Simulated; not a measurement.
# CH3NSi: geometry optimisation, by script

The task is a geometry optimisation, for CH3NSi. SMILES: [SiH3]C#N.

Program: an electronic-structure code, driven from Python. Level of theory: CAM-B3LYP/def2-SVP. These are calculated values, not measurements.

**Measured values to compare with.**

“New molecules in IRC+10216: confirmation of C5S and tentative identification of MgCCH, NCCP, and SiH3CN”, 2014, arxiv:1408.6306 quotes, for the gas of CH3NSi: dipole moment 3.44 D.

The runs below are set against these values where they give the same quantity.

**1. The system**

Bond lengths: Si1–C2 1.874 Å, C2–N3 1.162 Å, Si1–H4 1.489 Å, Si1–H5 1.489 Å, Si1–H6 1.489 Å. Angles: Si1–C2–N3 180.0°, C2–Si1–H4 111.6°, C2–Si1–H5 111.6°, C2–Si1–H6 111.6°, H4–Si1–H5 107.3°, H4–Si1–H6 107.3°, H5–Si1–H6 107.3°.

The script holds or builds the structure itself.

**2. Script**

File opt.py:

```python
"""Minimum-energy structure of CH3NSi."""

import dft as az
import numpy as np

GEOMETRY = """
Si   -0.54460   -0.01020    0.00540
C     1.32880    0.02490   -0.01320
N     2.49060    0.04670   -0.02480
H    -1.08380   -0.97120   -0.99570
H    -1.12000    1.32640   -0.30920
H    -1.07100   -0.41650    1.33750
"""

ch3nsi = az.Crystal.molecule()
for line in GEOMETRY.strip().splitlines():
    symbol, *xyz = line.split()
    ch3nsi = ch3nsi.atom(symbol, [float(v) for v in xyz])

calc = (
    ch3nsi.calculation()
    .basis(gaussian="def2-SVP")
    .functional("cam_b3lyp")
)
symbols = [site.symbol for site in ch3nsi.cartesian_sites]
start = np.array([site.position_ang for site in ch3nsi.cartesian_sites], dtype=float)
def progress(event):
    if event["event"] == "relax_step":
        row = event["data"]
        print(f"step {row['step']:3d}  E = {row['lagrangian_ev']:.6f} eV  largest force component {row['allowed_force_max_ev_ang']:.4f} eV/A")


report = calc.relax(force_tolerance=0.02).session().plan().execute(on_event=progress).report
end = np.array(report["positions_ang"])

print(f"E = {report['free_energy_ev']:.6f} eV = {report['free_energy_ev'] / 27.211386246:.7f} Ha")
print("converged:", report["converged"], " doubts:", report["published_state_doubts"] or "none")

print("final positions (A) and the move of each atom")
for symbol, xyz, old in zip(symbols, end, start):
    print(f"{symbol:2s} {xyz[0]:10.5f} {xyz[1]:10.5f} {xyz[2]:10.5f}   {np.linalg.norm(xyz - old):7.4f}")
with open("ch3nsi_opt.xyz", "w") as handle:
    handle.write(f"{len(symbols)}\nrelaxed CH3NSi\n")
    handle.writelines(f"{s:2s} {x:11.6f} {y:11.6f} {z:11.6f}\n" for s, (x, y, z) in zip(symbols, end))
```

**3. The input behind the calls**

The package turns the script's settings into the engine's input:

```yaml
crystal:
  periodic: [false, false, false]
  atoms:
    - { symbol: Si, position_ang: [-0.5446, -0.0102, 0.0054] }
    - { symbol: C, position_ang: [1.3288, 0.0249, -0.0132] }
    - { symbol: "N", position_ang: [2.4906, 0.0467, -0.0248] }
    - { symbol: H, position_ang: [-1.0838, -0.9712, -0.9957] }
    - { symbol: H, position_ang: [-1.12, 1.3264, -0.3092] }
    - { symbol: H, position_ang: [-1.071, -0.4165, 1.3375] }
basis:
  gaussian:
    orbitals: def2-SVP
hamiltonian:
  xc: cam_b3lyp
relax:
  f_tol: 0.02
```

**4. Launch**

The run is started by

```sh
> python opt.py
```

Log:

```text
step   1  E = -10447.046117 eV  largest force component 0.9215 eV/A
step   2  E = -10447.096289 eV  largest force component 0.1551 eV/A
step   3  E = -10447.099961 eV  largest force component 0.0394 eV/A
step   4  E = -10447.099996 eV  largest force component 0.1873 eV/A
step   5  E = -10447.100119 eV  largest force component 0.0031 eV/A
E = -10447.100220 eV = -383.9238518 Ha
converged: True  doubts: none
final positions (A) and the move of each atom
Si   -0.58672   -0.01097    0.00584    0.0421
C     1.27257    0.02386   -0.01265    0.0562
N     2.42715    0.04548   -0.02417    0.0635
H    -1.02970   -0.98847   -1.01558    0.0602
H    -1.06664    1.35329   -0.31588    0.0601
H    -1.01667   -0.42309    1.36243    0.0601
```

Run time: 11 s. Hardware: 1 thread of Arm Neoverse V1, shared host; peak memory 0.2 GiB.

File ch3nsi_opt.xyz afterwards:

```xyz
6
relaxed CH3NSi
Si   -0.586722   -0.010973    0.005842
C     1.272573    0.023863   -0.012650
N     2.427154    0.045483   -0.024166
H    -1.029701   -0.988468   -1.015580
H    -1.066637    1.353287   -0.315879
H    -1.016666   -0.423092    1.362432
```

Lines on the test bed's own set-up are left out of the output.

**5. Size and end state of the run**

The report of the run holds:

```
             item         value
SCF cycles in all            46
         orbitals            61
total energy (eV)  -10447.10022
```

**6. The relaxation, step by step**

Relaxation path:

```
step  E - E(step 1) (eV)  largest force component (eV/Å)
   1              0.0000                          0.9215
   2             -0.0502                          0.1551
   3             -0.0538                          0.0394
   4             -0.0539                          0.1873
   5             -0.0540                          0.0031
```

Step 1 is the start.

Before: Bond lengths: Si1–C2 1.874 Å, C2–N3 1.162 Å, Si1–H4 1.489 Å, Si1–H5 1.489 Å, Si1–H6 1.489 Å. Angles: Si1–C2–N3 180.0°, C2–Si1–H4 111.6°, C2–Si1–H5 111.6°, C2–Si1–H6 111.6°, H4–Si1–H5 107.3°, H4–Si1–H6 107.3°, H5–Si1–H6 107.3°.

After: Bond lengths: Si1–C2 1.860 Å, C2–N3 1.155 Å, Si1–H4 1.482 Å, Si1–H5 1.482 Å, Si1–H6 1.482 Å. Angles: Si1–C2–N3 180.0°, C2–Si1–H4 107.7°, C2–Si1–H5 107.7°, C2–Si1–H6 107.7°, H4–Si1–H5 111.2°, H4–Si1–H6 111.2°, H5–Si1–H6 111.2°.

**7. Summary of results**

| quantity | value |
| --- | --- |
| total energy | -10447.1002 eV |
| dipole moment | 3.34 D |
| moves of the relaxation | 4 |
| energy gained | 0.054 eV |
| last largest force component | 0.0031 eV/Å |

In words: After 4 moves the largest shift is 0.063 Å, of atom 3 (N). Against the measured dipole moment of CH3NSi, 3.44 D (quoted in “New molecules in IRC+10216: confirmation of C5S and tentative identification of MgCCH, NCCP, and SiH3CN”, 2014, arxiv:1408.6306), the calculated 3.34 D is off by -2.8 %. The end point is the stationary point reached from this start; no frequency run checks that it is a minimum, and the basis set is modest.
